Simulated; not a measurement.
**CH₃Si (doublet): inputs that go wrong**

2 inputs are run for CH₃Si (doublet) as typed; the log has to tell whether the result can be used and what must change.

Computed with an electronic-structure code, Gaussian basis. Level: the settings change from run to run.

17 further runs of the same task are left out: 6 that didn't finish, 11 set aside as unsound or not needed.

**1. What is computed**

The geometry is a PBE0/def2-TZVP stationary point (not a proven minimum).

5 atoms, charge 0, spin multiplicity 2.

Atoms are counted from 1 here; the program's logs count them from 0.

Bond lengths: Si1–C2 1.890 Å, Si1–H3 1.488 Å, Si1–H4 1.488 Å, Si1–H5 1.492 Å. Angles: C2–Si1–H3 112.5°, C2–Si1–H4 112.5°, C2–Si1–H5 101.7°, H3–Si1–H4 109.7°, H3–Si1–H5 110.2°, H4–Si1–H5 110.2°.

**2. Input 1**

File in.yaml:

```yaml
crystal:
  periodic: [false, false, false]
  atoms:
    - {symbol: Si, position_ang: [-0.002716, 0.000000, 0.492711]}
    - {symbol: C, position_ang: [0.023717, -0.000001, -1.396758]}
    - {symbol: H, position_ang: [0.630455, -1.216386, 1.069825]}
    - {symbol: H, position_ang: [0.630650, 1.216284, 1.069826]}
    - {symbol: H, position_ang: [-1.468051, 0.000117, 0.775218]}
basis:
  gaussian: {orbitals: cc-pVDZ}
magnetization: {spin_polarized: false, initial_magnetization: 1}
hamiltonian: {xc: pbe}
correlation: {method: fic_mrcisd_q, electrons: all, active_space: {window: {electrons: 3, orbitals: 3}}}
```

The run is started by

```console
$ dft run in.yaml --threads 1 --pin off --events-out ev --progress --plain --max-ram 2393MiB
```

What it wrote:

```text
Error: invalid value for `correlation.active_space`: it starts from restricted Hartree–Fock orbitals; set hamiltonian.xc: hf without magnetization.spin_polarized
```

Run time: 0.03 s. Hardware: 1 thread of Arm Neoverse V1, shared host.

**Diagnosis.** The run was refused. An active space is asked on a functional's orbitals. Cure: start from Hartree-Fock.

**3. Input 2**

File in.yaml:

```yaml
crystal:
  periodic: [false, false, false]
  atoms:
    - {symbol: Si, position_ang: [0.323717, -0.000001, -1.096758]}
    - {symbol: C, position_ang: [0.023717, -0.000001, -1.396758]}
    - {symbol: H, position_ang: [0.630455, -1.216386, 1.069825]}
    - {symbol: H, position_ang: [0.630650, 1.216284, 1.069826]}
    - {symbol: H, position_ang: [-1.468051, 0.000117, 0.775218]}
basis:
  gaussian: {orbitals: "6-31G*"}
magnetization: {spin_polarized: true, initial_magnetization: 1}
correlation: {method: bccd, electrons: all, diis_vectors: 4}
```

The command is unchanged.

What it wrote:

```text
Functional definition: HF
  name "HF"
  cite "Fock, Z. Phys. 61, 126 (1930) doi:10.1007/BF01340294"
  parent pbe
  exchange = exact_x
  correlation = 0
412 factors; integrals over basis functions are off by at most 1.6e-4 eV
mean field evaluation 1: about -8491.9231 eV, gradient 4.1e1 eV
mean field evaluation 2: about -8492.1156 eV, gradient 4.1e1 eV
mean field evaluation 4: about -8502.0216 eV, gradient 6.2e0 eV
mean field evaluation 8: about -8505.1012 eV, gradient 2.0e-1 eV
mean field evaluation 16: about -8505.0409 eV, gradient 1.9e0 eV
mean field evaluation 32: about -8499.2877 eV, gradient 2.1e1 eV
mean field evaluation 64: about -8491.7586 eV, gradient 4.0e1 eV
mean field evaluation 96: about -8505.0515 eV, gradient 2.4e-2 eV
mean field evaluation 128: about -8501.5214 eV, gradient 1.9e0 eV
mean field evaluation 160: about -8501.1117 eV, gradient 8.7e0 eV
mean field evaluation 192: about -8501.0071 eV, gradient 4.6e-1 eV
mean field evaluation 224: about -8500.3834 eV, gradient 5.0e-1 eV
mean field evaluation 256: about -8495.4141 eV, gradient 1.5e-3 eV
mean field evaluation 288: about -8495.0346 eV, gradient 5.0e0 eV
mean field evaluation 320: about -8499.6005 eV, gradient 5.1e0 eV
mean field evaluation 352: about -8497.0081 eV, gradient 1.1e-3 eV
mean field evaluation 384: about -8494.8745 eV, gradient 1.2e1 eV
mean field -8505.10243845 eV, -312.5567496476 hartree, gradient 1.4e-6 eV, S^2 1.743734; 7 other end points of the search recorded, 0 dependent functions left out
determinant -8505.10243845 eV, -312.5567496476 hartree, with singles and doubles -8510.89333516 eV, -312.7695611764 hartree
determinant -8505.05149180 eV, -312.5548773925 hartree, with singles and doubles -8510.83397496 eV, -312.7673797292 hartree
determinant -8502.05406502 eV, -312.4447239904 hartree, with singles and doubles -8509.71384598 eV, -312.7262157486 hartree
determinant -8501.68428480 eV, -312.4311348177 hartree, with singles and doubles -8508.98975144 eV, -312.6996057650 hartree
determinant -8505.10243845 eV, -312.5567496476 hartree, with singles and doubles -8510.89893050 eV, -312.7697668014 hartree
determinant -8505.05149180 eV, -312.5548773925 hartree, with singles and doubles -8510.83998544 eV, -312.7676006103 hartree
reference -8505.10243845 eV, -312.5567496476 hartree; 12, 11 occupied and 28, 29 virtual orbitals, 412 factors
second order -5.15434189 eV of doubles, -0.00000000 eV of singles
cycle   1  -5.78870901 eV  change    7.8e-3 eV  update   5.7e-3
cycle   2  -5.78743596 eV  change    1.3e-3 eV  update   1.4e-3
cycle   3  -5.78708897 eV  change    3.5e-4 eV  update   7.7e-4
cycle   4  -5.78697973 eV  change    1.1e-4 eV  update   3.4e-4
cycle   5  -5.78714253 eV  change   -1.6e-4 eV  update   1.4e-4
cycle   6  -5.78713498 eV  change    7.5e-6 eV  update   7.8e-5
cycle   7  -5.78712848 eV  change    6.5e-6 eV  update   6.8e-5
cycle   8  -5.78711818 eV  change    1.0e-5 eV  update   6.4e-5
cycle   9  -5.78711696 eV  change    1.2e-6 eV  update   6.1e-5
cycle  10  -5.78713104 eV  change   -1.4e-5 eV  update   5.9e-5
cycle  11  -5.78717450 eV  change   -4.3e-5 eV  update   5.4e-5
cycle  12  -5.78727320 eV  change   -9.9e-5 eV  update   4.3e-5
cycle  13  -5.78733190 eV  change   -5.9e-5 eV  update   2.5e-5
cycle  14  -5.78735752 eV  change   -2.6e-5 eV  update   1.1e-5
cycle  15  -5.78736353 eV  change   -6.0e-6 eV  update   5.2e-6
Total energy: -8510.88980198 eV, -312.7694313344 hartree
```

Wall time 13 s (1 thread of Arm Neoverse V1, shared host).

What is wrong: The run converged, which proves nothing about the input. One atom lies on top of another. The shortest distance is 0.42 Å, against 1.49 Å in the geometry of step 1. Its energy belongs to another geometry. Cure: restore its position.

**4. How the runs ended**

```csv
input,level,ended,cause,time
1,"MRCISD+Q(3,3)/cc-pVDZ",refused,an active space is asked on a functional's orbitals,0.03 s
2,BCCD on UHF/6-31G*,converged,one atom lies on top of another,13 s
```

1 refused, 1 converged. The input that converges on a wrong geometry or spin is the dangerous one: no error points at it, so geometry and ⟨S²⟩ have to be checked.
